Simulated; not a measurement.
**B2H5 (doublet): one geometry, many settings at distance B1–H4 along a hydrogen transfer = 1.472 Å**

What do other methods and options give for B2H5 (doublet) at this geometry, and how long do they take?

The runs use an electronic-structure code, Gaussian basis; the settings change from run to run.

9 further runs of the same task are left out: 3 for a mislabelled method, 5 that didn't finish, 1 set aside as unsound or not needed.

## 1. The system

The geometry derives from fragments relaxed apart (PBE0/def2-TZVP) and kept rigid, so it is no stationary point. A hydrogen atom is moved between rigid fragments.

7 atoms, charge 0, spin multiplicity 2.

Atoms are counted from 1 here; the program's logs count them from 0.

Bond lengths: B1–H2 1.193 Å, B1–H3 1.193 Å, H4–B5 1.216 Å, B5–H6 1.191 Å, B5–H7 1.191 Å. Angles: H2–B1–H3 120.0°, H4–B5–H6 115.3°, H4–B5–H7 115.3°, H6–B5–H7 129.4°.

Geometry (Å):

```xyz
7
B2H5
B    -1.3422    0.0000    0.0000
H    -1.9389    1.0336    0.0000
H    -1.9389   -1.0336    0.0000
H     0.1298    0.0000    0.0000
B     1.3458    0.0000    0.0000
H     1.8549    0.0000    1.0770
H     1.8549    0.0000   -1.0770
```

## 2. MP2 on UHF/STO-3G

The input, in.yaml:

```yaml
crystal:
  periodic: [false, false, false]
  atoms:
    - {symbol: B, position_ang: [-1.342211, 0.000000, 0.000000]}
    - {symbol: H, position_ang: [-1.938944, 1.033571, 0.000000]}
    - {symbol: H, position_ang: [-1.938944, -1.033571, 0.000000]}
    - {symbol: H, position_ang: [0.129789, 0.000000, 0.000000]}
    - {symbol: B, position_ang: [1.345789, 0.000000, 0.000000]}
    - {symbol: H, position_ang: [1.854862, 0.000000, 1.077008]}
    - {symbol: H, position_ang: [1.854862, 0.000000, -1.077008]}
basis:
  gaussian: {orbitals: STO-3G}
magnetization: {spin_polarized: true, initial_magnetization: 1}
correlation: {method: mp2, electrons: outside_noble_gas}
```

Started as:

```
dft run in.yaml --threads 1 --pin off --events-out ev --progress --plain --max-ram 2393MiB
```

What it wrote:

```text
Functional definition: HF
  name "HF"
  cite "Fock, Z. Phys. 61, 126 (1930) doi:10.1007/BF01340294"
  parent pbe
  exchange = exact_x
  correlation = 0
190 factors; integrals over basis functions are off by at most 1.4e-4 eV
mean field evaluation 1: about -1397.8908 eV, gradient 1.1e1 eV
mean field evaluation 2: about -1397.9293 eV, gradient 1.1e1 eV
mean field evaluation 4: about -1399.4156 eV, gradient 9.2e-1 eV
mean field evaluation 8: about -1399.4287 eV, gradient 2.2e-2 eV
mean field evaluation 16: about -1399.0741 eV, gradient 3.6e-2 eV
mean field evaluation 32: about -1399.1763 eV, gradient 4.4e0 eV
mean field -1399.42870562 eV, -51.4280563646 hartree, gradient 1.7e-6 eV, S^2 0.762190; 9 other end points of the search recorded, 0 dependent functions left out
2 core orbitals not correlated: weight in the atoms' cores, before any rotation towards them, 1.000 or more for the frozen orbitals, at most 0.000 for the correlated occupied ones
reference -1399.42870562 eV, -51.4280563646 hartree; 6, 5 occupied and 7, 8 virtual orbitals, 190 factors
second order -1.72344874 eV of doubles, -0.00000000 eV of singles
Total energy: -1401.15215436 eV, -51.4913919377 hartree
```

Run time: 0.12 s. Hardware: 1 thread of Intel Xeon 6975P-C, shared host.

From the report: ⟨S²⟩ of the determinant 0.762 (pure doublet: 0.75).

## 3. MP2 on UHF/STO-3G

Changes to in.yaml since step 2:

```diff
@@ -13,2 +13,2 @@
 magnetization: {spin_polarized: true, initial_magnetization: 1}
-correlation: {method: mp2, electrons: outside_noble_gas}
+correlation: {method: mp2, electrons: valence}
```

Launched as before.

What it wrote:

```text
Functional definition: HF
  name "HF"
  cite "Fock, Z. Phys. 61, 126 (1930) doi:10.1007/BF01340294"
  parent pbe
  exchange = exact_x
  correlation = 0
190 factors; integrals over basis functions are off by at most 1.4e-4 eV
mean field evaluation 1: about -1397.8908 eV, gradient 1.1e1 eV
mean field evaluation 2: about -1397.9293 eV, gradient 1.1e1 eV
mean field evaluation 4: about -1399.4156 eV, gradient 9.2e-1 eV
mean field evaluation 8: about -1399.4287 eV, gradient 2.2e-2 eV
mean field evaluation 16: about -1399.0741 eV, gradient 3.6e-2 eV
mean field evaluation 32: about -1399.1763 eV, gradient 4.4e0 eV
mean field -1399.42870562 eV, -51.4280563646 hartree, gradient 1.7e-6 eV, S^2 0.762190; 9 other end points of the search recorded, 0 dependent functions left out
2 core orbitals not correlated: weight in the atoms' cores, before any rotation towards them, 1.000 or more for the frozen orbitals, at most 0.000 for the correlated occupied ones
reference -1399.42870562 eV, -51.4280563646 hartree; 6, 5 occupied and 7, 8 virtual orbitals, 190 factors
second order -1.72344874 eV of doubles, -0.00000000 eV of singles
Total energy: -1401.15215436 eV, -51.4913919377 hartree
```

It took 0.12 s on 1 thread of Intel Xeon 6975P-C, shared host.

From the report: ⟨S²⟩ of the determinant 0.762 (pure doublet: 0.75).

## 4. CCSD on UHF/6-31G

Changes to in.yaml since step 3:

```diff
@@ -11,4 +11,4 @@
 basis:
-  gaussian: {orbitals: STO-3G}
+  gaussian: {orbitals: 6-31G}
 magnetization: {spin_polarized: true, initial_magnetization: 1}
-correlation: {method: mp2, electrons: valence}
+correlation: {method: ccsd, electrons: outside_noble_gas}
```

Launched as before.

What it wrote (excerpt; [...] marks lines left out):

```text
Functional definition: HF
  name "HF"
  cite "Fock, Z. Phys. 61, 126 (1930) doi:10.1007/BF01340294"
  parent pbe
[...]
412 factors; integrals over basis functions are off by at most 2.6e-4 eV
[...]
mean field -1416.97112830 eV, -52.0727285074 hartree, gradient 1.4e-6 eV, S^2 0.769891; 10 other end points of the search recorded, 0 dependent functions left out
determinant -1416.97112830 eV, -52.0727285074 hartree, with singles and doubles -1420.70778837 eV, -52.2100482322 hartree
determinant -1416.56329739 eV, -52.0577409979 hartree, with singles and doubles -1420.17180413 eV, -52.1903511749 hartree
determinant -1416.42631400 eV, -52.0527069514 hartree, with singles and doubles -1420.28898545 eV, -52.1946575087 hartree
determinant -1416.97112830 eV, -52.0727285074 hartree, with singles and doubles -1420.70801380 eV, -52.2100565168 hartree
determinant -1416.56329739 eV, -52.0577409979 hartree, with singles and doubles -1420.17177902 eV, -52.1903502520 hartree
determinant -1416.42631400 eV, -52.0527069514 hartree, with singles and doubles -1420.28935242 eV, -52.1946709948 hartree
2 core orbitals not correlated: weight in the atoms' cores, before any rotation towards them, 1.000 or more for the frozen orbitals, at most 0.000 for the correlated occupied ones
reference -1416.97112830 eV, -52.0727285074 hartree; 6, 5 occupied and 20, 21 virtual orbitals, 412 factors
second order -2.84378113 eV of doubles, -0.00000000 eV of singles
cycle   1  -3.73688509 eV  change    4.1e-7 eV  update   1.0e-6
Total energy: -1420.70801339 eV, -52.2100565016 hartree
```

Wall time 0.99 s (1 thread of Intel Xeon 6975P-C, shared host).

From the report: ⟨S²⟩ of the determinant 0.770 (pure doublet: 0.75); correlation -3.7369 eV; T1 0.010; largest double amplitude 0.05.

## 5. BCCD(T) on UHF/def2-mTZVP

Changes to in.yaml since step 4:

```diff
@@ -11,4 +11,5 @@
 basis:
-  gaussian: {orbitals: 6-31G}
+  gaussian: {orbitals: def2-mTZVP}
 magnetization: {spin_polarized: true, initial_magnetization: 1}
-correlation: {method: ccsd, electrons: outside_noble_gas}
+hamiltonian: {pseudopotentials: {relativity: scalar}}
+correlation: {method: bccd_t, electrons: valence}
```

Same command.

What it wrote (excerpt; [...] marks lines left out):

```text
Functional definition: HF
  name "HF"
  cite "Fock, Z. Phys. 61, 126 (1930) doi:10.1007/BF01340294"
  parent pbe
[...]
531 factors; integrals over basis functions are off by at most 1.0e-3 eV
[...]
mean field -1418.28607180 eV, -52.1210517897 hartree, gradient 2.4e-6 eV, S^2 0.768657; 9 other end points of the search recorded, 0 dependent functions left out
determinant -1418.28607180 eV, -52.1210517897 hartree, with singles and doubles -1423.19207310 eV, -52.3013440122 hartree
determinant -1417.83311265 eV, -52.1044058482 hartree, with singles and doubles -1422.65158743 eV, -52.2814815301 hartree
determinant -1417.77095062 eV, -52.1021214355 hartree, with singles and doubles -1422.80045398 eV, -52.2869522750 hartree
determinant -1418.28607180 eV, -52.1210517897 hartree, with singles and doubles -1423.19018792 eV, -52.3012747332 hartree
determinant -1417.83311265 eV, -52.1044058482 hartree, with singles and doubles -1422.65141390 eV, -52.2814751530 hartree
determinant -1417.77095062 eV, -52.1021214355 hartree, with singles and doubles -1422.79429548 eV, -52.2867259542 hartree
2 core orbitals not correlated: weight in the atoms' cores, before any rotation towards them, 1.000 or more for the frozen orbitals, at most 0.000 for the correlated occupied ones
reference -1418.28607180 eV, -52.1210517897 hartree; 6, 5 occupied and 45, 46 virtual orbitals, 531 factors
second order -3.93435264 eV of doubles, -0.00000000 eV of singles
cycle   1  -4.89816143 eV  change    6.0e-3 eV  update   4.0e-3
[...]
cycle   7  -4.89493665 eV  change   -3.3e-6 eV  update   6.9e-6
perturbative correction -0.12635811 eV, -0.0046435749 hartree
Total energy: -1423.30736655 eV, -52.3055809685 hartree
Relativity: scalar
```

Run time: 8 s. Hardware: 1 thread of Intel Xeon 6975P-C, shared host.

From the report: ⟨S²⟩ of the determinant 0.769 (pure doublet: 0.75); correlation -5.0213 eV; largest double amplitude 0.03.

## 6. CCSD/cc-pVDZ

Changes to in.yaml since step 5:

```diff
@@ -11,5 +11,5 @@
 basis:
-  gaussian: {orbitals: def2-mTZVP}
+  gaussian: {orbitals: cc-pVDZ}
 magnetization: {spin_polarized: true, initial_magnetization: 1}
-hamiltonian: {pseudopotentials: {relativity: scalar}}
-correlation: {method: bccd_t, electrons: valence}
+hamiltonian: {xc: {name: PBE0}}
+correlation: {method: ccsd, electrons: valence}
```

Same command.

What it wrote (excerpt; [...] marks lines left out):

```text
Functional definition: PBE0
  name "PBE0"
  cite "Adamo & Barone, J. Chem. Phys. 110, 6158 (1999) doi:10.1063/1.478522"
  cite "Perdew, Burke & Ernzerhof, Phys. Rev. Lett. 77, 3865 (1996) doi:10.1103/PhysRevLett.77.3865"
  parent pbe
[...]
476 factors; integrals over basis functions are off by at most 1.2e-3 eV
[...]
mean field -1426.53668924 eV, -52.4242563883 hartree, gradient 2.4e-6 eV, S^2 0.755309; 13 other end points of the search recorded, 0 dependent functions left out
2 core orbitals not correlated: weight in the atoms' cores, before any rotation towards them, 1.000 or more for the frozen orbitals, at most 0.000 for the correlated occupied ones
reference -1416.97183281 eV, -52.0727543977 hartree; 6, 5 occupied and 45, 46 virtual orbitals, 476 factors
second order -5.29582952 eV of doubles, -0.27439812 eV of singles
cycle   1  -6.22645383 eV  change   -6.6e-1 eV  update   6.7e-2
[...]
cycle  15  -6.64002696 eV  change    2.9e-6 eV  update   4.3e-6
Total energy: -1423.61185977 eV, -52.3167708878 hartree
```

Run time: 7 s. Hardware: 1 thread of Intel Xeon 6975P-C, shared host.

From the report: ⟨S²⟩ of the determinant 0.755 (pure doublet: 0.75); correlation -6.6400 eV; T1 0.109; largest double amplitude 0.04. The orbitals are Kohn-Sham ones, so correlation energy and T1 don't compare with those on Hartree-Fock orbitals.

## 7. CCSD/cc-pVDZ

Changes to in.yaml since step 6:

```diff
@@ -12,4 +12,4 @@
   gaussian: {orbitals: cc-pVDZ}
-magnetization: {spin_polarized: true, initial_magnetization: 1}
-hamiltonian: {xc: {name: PBE0}}
-correlation: {method: ccsd, electrons: valence}
+magnetization: {spin_polarized: false, initial_magnetization: 1}
+hamiltonian: {xc: {name: PBE}}
+correlation: {method: ccsd, electrons: outside_noble_gas}
```

Launched as before.

What it wrote (excerpt; [...] marks lines left out):

```text
Functional definition: PBE
  name "PBE"
  cite "Perdew, Burke & Ernzerhof, Phys. Rev. Lett. 77, 3865 (1996) doi:10.1103/PhysRevLett.77.3865"
  parent pbe
[...]
476 factors; integrals over basis functions are off by at most 1.2e-3 eV
[...]
mean field -1426.11264924 eV, -52.4086732058 hartree, gradient 2.3e-6 eV, S^2 0.750000; 16 other end points of the search recorded, 0 dependent functions left out
[...]
2 core orbitals not correlated: weight in the atoms' cores, before any rotation towards them, 1.000 or more for the frozen orbitals, at most 0.000 for the correlated occupied ones
reference -1416.38197148 eV, -52.0510773939 hartree; 6, 5 occupied and 45, 46 virtual orbitals, 476 factors
second order -5.66682441 eV of doubles, -0.41394147 eV of singles
cycle   1  -6.47623331 eV  change    -1.1e0 eV  update   7.6e-2
[...]
cycle  19  -7.20519352 eV  change    1.2e-6 eV  update   1.7e-6
WARN: these amplitudes may be one of several solutions (largest doubles amplitude 0.04, level shift 3.69 eV)
Total energy: -1423.58716500 eV, -52.3158633718 hartree
```

Wall time 10 s (1 thread of Intel Xeon 6975P-C, shared host).

From the report: correlation -7.2052 eV; T1 0.183; largest double amplitude 0.04. The orbitals are Kohn-Sham ones, so correlation energy and T1 don't compare with those on Hartree-Fock orbitals. The report flags that the cluster equations may have other roots.

## 8. All runs side by side

Where basis and cores are those of an earlier UCCSDT(Q)/cc-pVDZ run (-1423.7958 eV), and the state is the same kind, the miss against it is given. † marks a result that the program doubts.

```csv
level,correlated,functions,energy (eV),from UCCSDT(Q) (meV),time
MP2 on UHF/STO-3G,outside noble gas,15,-1401.1522,,0.12 s
MP2 on UHF/STO-3G,valence,15,-1401.1522,,0.12 s
CCSD on UHF/6-31G,outside noble gas,28,-1420.7080,,0.99 s
BCCD(T) on UHF/def2-mTZVP (relativity set),valence,53,-1423.3074,,8 s
CCSD/cc-pVDZ (on PBE0 orbitals),valence,53,-1423.6119,183.9,7 s
CCSD/cc-pVDZ (on PBE orbitals) †,outside noble gas,53,-1423.5872,208.6,10 s
```

## 9. Results

| quantity | value |
| --- | --- |
| runs | 6 |
| quickest | MP2 on UHF/STO-3G, 0.12 s |
| slowest | CCSD/cc-pVDZ (on PBE orbitals) †, 10 s |

In words: Total energies in different bases, with other cores or another treatment of relativity can't be set against each other. CCSD/cc-pVDZ (on PBE orbitals) † took 84 times as long as MP2 on UHF/STO-3G; the jobs differ in more than the method. Among the correlated runs with a miss given, it spans +184 to +209 meV. Cores frozen from Kohn-Sham orbitals shift the total energy.
